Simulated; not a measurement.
# H2CO (formaldehyde) at HSE06/def2-TZVPP

What is the vertical ionisation energy of H2CO (formaldehyde) at HSE06/def2-TZVPP? 

Program for the calculation: unnamed code.

45 further runs of the same task are left out: 45 set aside as unsound or not needed.

**Experimental background.**

From NIST CCCBDB, for the gas: vertical ionisation energy 10.88 eV.

The results are compared with them further down.

**1. The molecule**

H2CO has 4 atoms, charge 0, and is taken as a singlet. SMILES: `C=O`. The shape is that of a PBE0-D4/def2-TZVP optimisation.

Bond lengths: C1–O2 1.195 Å, C1–H3 1.109 Å, C1–H4 1.109 Å. Angles: O2–C1–H3 122.0°, O2–C1–H4 122.0°, H3–C1–H4 116.0°.

**2. The energy at HSE06/def2-TZVPP**

Contents of input.yaml:

```yaml
crystal:
  periodic: [false, false, false]
  atoms:
    - symbol: C
      position_ang: [-0.002800, -0.002200, -0.003300]
    - symbol: O
      position_ang: [0.692000, 0.544400, 0.801300]
    - symbol: H
      position_ang: [-0.544800, 0.559700, -0.790500]
    - symbol: H
      position_ang: [-0.144300, -1.101900, -0.007500]
basis:
  gaussian:
    orbitals: def2-TZVPP
output: {orbitals: {seedname: orbitals}}
accuracy: high
hamiltonian:
  xc: hse06
```

On the command line:

```bash
$ dft run input.yaml --threads 1 --pin off --max-ram 3480MiB --events-out events.jsonl --progress --plain --runs-dir runs
```

The log of the run:

```text
Warning: RAYON_NUM_THREADS=1 ignored (pool sized by the plan → 1); use --threads N
Functional definition: HSE06
  name "HSE06"
  parameter a = 0.25
  parameter omega = 0.11/bohr
  exchange = pbe_x - a*pbe_x_sr(omega) + a*exact_x_sr(omega)
  correlation = pbe_c
1489 factors; integrals over basis functions are off by at most 3.3e-9 eV
61 factors; integrals over basis functions are off by at most 9.7e-10 eV
mean field evaluation 1: about -3110.5427 eV, gradient 3.9e1 eV
mean field evaluation 2: about -3104.7990 eV, gradient 6.8e1 eV
mean field evaluation 4: about -3113.3476 eV, gradient 2.1e0 eV
mean field evaluation 8: about -3113.3559 eV, gradient 5.7e-2 eV
mean field evaluation 16: about -3113.3559 eV, gradient 1.9e-7 eV
mean field -3113.35591554 eV, -114.4137195877 hartree, gradient 1.6e-8 eV, S^2 0.000000; 0 other end points of the search recorded, 0 dependent functions left out
reference -3113.35591820 eV, -114.4137196854 hartree; 8, 8 occupied and 82, 82 virtual orbitals, 1489 factors
Total energy: -3113.35591820 eV, -114.4137196854 hartree
```

Run time: 2.9 s. Hardware: 1 thread of Arm Neoverse V1, shared host; peak memory 0.18 GiB.

**3. The doublet cation, same level**

Contents of in.yaml:

```yaml
crystal:
  periodic: [false, false, false]
  atoms:
    - {symbol: C, position_ang: [-0.002800, -0.002200, -0.003300]}
    - {symbol: O, position_ang: [0.692000, 0.544400, 0.801300]}
    - {symbol: H, position_ang: [-0.544800, 0.559700, -0.790500]}
    - {symbol: H, position_ang: [-0.144300, -1.101900, -0.007500]}
basis:
  gaussian:
    orbitals: def2-TZVPP
total_charge: 1
magnetization:
  spin_polarized: true
  initial_magnetization: 1
hamiltonian:
  xc: {name: HSE06}
accuracy: high
output: {orbitals: {seedname: orbitals}}
```

On the command line:

```bash
$ dft run in.yaml --threads 1 --pin off --max-ram 3480MiB --events-out events.jsonl --progress --plain --runs-dir runs
```

The log of the run, shortened:

```text
Warning: RAYON_NUM_THREADS=1 ignored (pool sized by the plan → 1); use --threads N
[... 6 set-up lines as earlier in the session ...]
1489 factors; integrals over basis functions are off by at most 3.3e-9 eV
61 factors; integrals over basis functions are off by at most 9.7e-10 eV
mean field evaluation 1: about -3093.2698 eV, gradient 5.1e1 eV
mean field evaluation 2: about -3065.7086 eV, gradient 9.2e1 eV
mean field evaluation 4: about -3102.4670 eV, gradient 5.7e0 eV
mean field evaluation 8: about -3102.6138 eV, gradient 8.3e-2 eV
mean field evaluation 16: about -3102.6140 eV, gradient 1.3e-5 eV
mean field -3102.61395322 eV, -114.0189597535 hartree, gradient 8.5e-8 eV, S^2 0.759537; 0 other end points of the search recorded, 0 dependent functions left out
reference -3102.61395565 eV, -114.0189598429 hartree; 8, 7 occupied and 82, 83 virtual orbitals, 1489 factors
Total energy: -3102.61395565 eV, -114.0189598429 hartree
```

Wall time 4.8 s (1 thread of Arm Neoverse V1, shared host); peak memory 0.22 GiB.

**4. Results**

Level: HSE06/def2-TZVPP.

| quantity | value |
| --- | --- |
| singlet H2CO: total energy | -114.41372 Eh |
| singlet H2CO: HOMO energy | -7.41 eV |
| singlet H2CO: LUMO energy | -1.65 eV |
| singlet H2CO: HOMO–LUMO gap | 5.76 eV |
| doublet cation: total energy | -114.01896 Eh |
| doublet cation: HOMO energy (highest over α and β) | -18.84 eV |
| doublet cation: LUMO energy (lowest over α and β) | -14.09 eV |
| doublet cation: ⟨S²⟩ | 0.760 |
| vertical ionisation energy (to the doublet cation) | 10.742 eV |

What this shows: The vertical ionisation energy comes to 10.74 eV (1036 kJ/mol). The negative HOMO energy of the first species, 7.41 eV, lies 3.34 eV below that difference. The measured vertical value is 10.88 eV (NIST CCCBDB): this level is 0.14 eV (1.3 %) too low.
